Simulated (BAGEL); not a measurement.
# C3H4O2 (2-oxetanone): HF/3-21G (density fitting with cc-pvqz-jkfit)

What is the energy change on altering one bond length of C3H4O2 (2-oxetanone) at HF/3-21G (density fitting with cc-pvqz-jkfit)? 

Program for the calculation: BAGEL 1.2.2.

**What was measured.**

From NIST CCCBDB, for the gas: dipole moment 4.18 D.

The results are compared with them further down.

### Step 1. The system as given

C3H4O2 has 9 atoms, charge 0, and is taken as a singlet. As SMILES, `O=C1CCO1`. The shape is that of a PBE0-D4/def2-TZVP optimisation.

Bond lengths: O1–C2 1.183 Å, C2–C3 1.518 Å, C3–C4 1.525 Å, C2–O5 1.364 Å, C4–O5 1.455 Å, C3–H6 1.089 Å, C3–H7 1.089 Å, C4–H8 1.090 Å, C4–H9 1.090 Å. Some angles: O1–C2–C3 138.0°, O1–C2–O5 127.8°, C3–C2–O5 94.2°, C2–C3–C4 83.5°, C3–C4–O5 90.4°, C2–O5–C4 91.9°, C2–C3–H6 114.0°, C2–C3–H7 113.9°, C4–C3–H6 116.7°, C4–C3–H7 116.7°.

### Step 2. The energy at HF/3-21G (density fitting with cc-pvqz-jkfit)

File calc.json:

```json
{ "bagel": [

{
  "title": "molecule",
  "basis": "3-21g",
  "df_basis": "cc-pvqz-jkfit",
  "angstrom": true,
  "geometry": [
    { "atom": "O", "xyz": [   -0.260390,    0.465310,   -2.282850 ] },
    { "atom": "C", "xyz": [   -0.252220,    0.226590,   -1.124240 ] },
    { "atom": "C", "xyz": [    0.770770,    0.020660,   -0.021540 ] },
    { "atom": "C", "xyz": [   -0.464540,   -0.184870,    0.848780 ] },
    { "atom": "O", "xyz": [   -1.325040,    0.034850,   -0.303280 ] },
    { "atom": "H", "xyz": [    1.413500,   -0.845800,   -0.170900 ] },
    { "atom": "H", "xyz": [    1.376610,    0.900810,    0.189430 ] },
    { "atom": "H", "xyz": [   -0.610920,   -1.186870,    1.251040 ] },
    { "atom": "H", "xyz": [   -0.647770,    0.569320,    1.613550 ] }
  ]
},
{ "title": "hf" },
{ "title": "print", "file": "orbitals.molden", "orbitals": true }

]}
```

Launch:

```console
BAGEL_NUM_THREADS=1 BAGEL calc.json > calc.out
```

Standard output:

```text
* using 1 threads per process

  ===============================================================
  ===============================================================

  *** Geometry ***

  { "atom" : "O", "xyz" : [     -0.492066,      0.879308,     -4.313961 ] },
  { "atom" : "C", "xyz" : [     -0.476627,      0.428193,     -2.124506 ] },
  { "atom" : "C", "xyz" : [      1.456544,      0.039042,     -0.040705 ] },
  { "atom" : "C", "xyz" : [     -0.877853,     -0.349354,      1.603962 ] },
  { "atom" : "O", "xyz" : [     -2.503963,      0.065857,     -0.573116 ] },
  { "atom" : "H", "xyz" : [      2.671128,     -1.598330,     -0.322954 ] },
  { "atom" : "H", "xyz" : [      2.601416,      1.702284,      0.357971 ] },
  { "atom" : "H", "xyz" : [     -1.154471,     -2.242859,      2.364123 ] },
  { "atom" : "H", "xyz" : [     -1.224108,      1.075859,      3.049168 ] },

  Number of auxiliary basis functions:      734

  Since a DF basis is specified, we compute 2- and 3-index integrals:
    o Being stored without compression. Storage requirement is 0.016 GB

  Number of basis functions:       53
  Number of electrons      :       38

    * METHOD: MOLECULE                             0.83

  *** RHF ***

  === Nuclear Repulsion ===
   172.6081966984

      * DIIS with orbital gradients will be used.

  === RHF iteration (3-21g) ===
      0       -263.96868436          0.02731701           0.10
      1       -264.07007700          0.02016904           0.10
      2       -264.14004182          0.00228415           0.10
      3       -264.14180128          0.00129324           0.10
      4       -264.14224718          0.00033698           0.10
      5       -264.14235064          0.00016733           0.10
      6       -264.14236835          0.00006556           0.10
      7       -264.14237190          0.00001316           0.10
      8       -264.14237195          0.00000722           0.10
      9       -264.14237196          0.00000205           0.10
     10       -264.14237196          0.00000083           0.10
     11       -264.14237196          0.00000024           0.10
     12       -264.14237196          0.00000010           0.10
     13       -264.14237196          0.00000004           0.10
     14       -264.14237196          0.00000001           0.10
     15       -264.14237196          0.00000001           0.10
    * SCF iteration converged.

    * Permanent dipole moment:
           (   -1.029391,     0.303521,    -1.576250) a.u.

    * METHOD: HF                                   1.75

    * METHOD: PRINT                                0.01

  ===============================================================
```

Run time: 2.8 s. Hardware: 1 thread of Arm Neoverse N1, shared host; peak memory 0.1 GiB.

### Step 3. The distorted shape, same level

File calc.json:

```json
{ "bagel" : [

{
  "title" : "molecule",
  "basis" : "3-21g",
  "df_basis" : "cc-pvqz-jkfit",
  "angstrom" : true,
  "geometry" : [
    { "atom" : "O", "xyz" : [   -0.143285,    1.266916,   -2.604660 ] },
    { "atom" : "C", "xyz" : [   -0.135115,    1.028196,   -1.446050 ] },
    { "atom" : "C", "xyz" : [    0.887875,    0.822266,   -0.343350 ] },
    { "atom" : "C", "xyz" : [   -0.347435,    0.616736,    0.526970 ] },
    { "atom" : "O", "xyz" : [   -1.207935,    0.836456,   -0.625090 ] },
    { "atom" : "H", "xyz" : [    1.530605,   -0.044194,   -0.492710 ] },
    { "atom" : "H", "xyz" : [    1.493715,    1.702416,   -0.132380 ] },
    { "atom" : "H", "xyz" : [   -0.610920,   -1.186870,    1.251040 ] },
    { "atom" : "H", "xyz" : [   -0.530665,    1.370926,    1.291740 ] }
  ]
},
{
  "title" : "hf"
},
{
  "title" : "print",
  "file" : "orbitals.molden",
  "orbitals" : true
}

]}
```

Launch:

```console
BAGEL_NUM_THREADS=1 BAGEL calc.json > calc.out
```

Standard output:

```text
* using 1 threads per process

  ===============================================================
  ===============================================================

  *** Geometry ***

  { "atom" : "O", "xyz" : [     -0.270769,      2.394124,     -4.922094 ] },
  { "atom" : "C", "xyz" : [     -0.255330,      1.943009,     -2.732638 ] },
  { "atom" : "C", "xyz" : [      1.677841,      1.553858,     -0.648837 ] },
  { "atom" : "C", "xyz" : [     -0.656557,      1.165462,      0.995829 ] },
  { "atom" : "O", "xyz" : [     -2.282666,      1.580673,     -1.181249 ] },
  { "atom" : "H", "xyz" : [      2.892424,     -0.083515,     -0.931087 ] },
  { "atom" : "H", "xyz" : [      2.822712,      3.217100,     -0.250162 ] },
  { "atom" : "H", "xyz" : [     -1.154471,     -2.242859,      2.364123 ] },
  { "atom" : "H", "xyz" : [     -1.002812,      2.590675,      2.441035 ] },

  Number of auxiliary basis functions:      734

  Since a DF basis is specified, we compute 2- and 3-index integrals:
    o Being stored without compression. Storage requirement is 0.016 GB

  Number of basis functions:       53
  Number of electrons      :       38

    * METHOD: MOLECULE                             0.88

  *** RHF ***

  === Nuclear Repulsion ===
   169.8911638472

      * DIIS with orbital gradients will be used.

  === RHF iteration (3-21g) ===
      0       -263.81130511          0.02768027           0.10
      1       -263.91384387          0.02110960           0.11
      2       -263.99122780          0.00246264           0.11
      3       -263.99345985          0.00139495           0.11
      4       -263.99400494          0.00036313           0.11
      5       -263.99411497          0.00018272           0.11
      6       -263.99413331          0.00007417           0.11
      7       -263.99413792          0.00001769           0.10
      8       -263.99413804          0.00000897           0.10
      9       -263.99413806          0.00000334           0.10
     10       -263.99413807          0.00000144           0.10
     11       -263.99413807          0.00000040           0.10
     12       -263.99413807          0.00000021           0.10
     13       -263.99413807          0.00000009           0.10
     14       -263.99413807          0.00000004           0.10
     15       -263.99413807          0.00000002           0.10
     16       -263.99413807          0.00000001           0.11
    * SCF iteration converged.

    * Permanent dipole moment:
           (   -1.120935,    -0.067109,    -1.297073) a.u.

    * METHOD: HF                                   1.99

    * METHOD: PRINT                                0.01

  ===============================================================
```

Wall time 3.3 s (1 thread of Arm Neoverse N1, shared host); peak memory 0.1 GiB.

### Step 4. Outcome

Level: HF/3-21G (density fitting with cc-pvqz-jkfit).

| quantity | value |
| --- | --- |
| first shape: total energy | -264.14237 Eh |
| first shape: dipole moment | 4.85 D |
| first shape: HOMO energy | -11.91 eV |
| first shape: LUMO energy | 4.82 eV |
| first shape: HOMO–LUMO gap | 16.73 eV |
| distorted shape: total energy | -263.99414 Eh |
| distorted shape: dipole moment | 4.36 D |
| distorted shape: HOMO energy | -10.49 eV |
| distorted shape: LUMO energy | 1.88 eV |
| distorted shape: HOMO–LUMO gap | 12.38 eV |
| energy change with the C4–H8 bond stretched from 1.090 to 1.961 Å | 4.034 eV |

With the C4–H8 bond stretched from 1.090 to 1.961 Å the energy rises by 4.03 eV (389 kJ/mol). The first shape isn't relaxed at this level, so the change isn't measured from a minimum. A restricted reference can't describe the breaking bond well at this length. Experiment gives 4.18 D for the dipole moment (NIST CCCBDB), so the computed value is 0.67 D (16 %) too high.
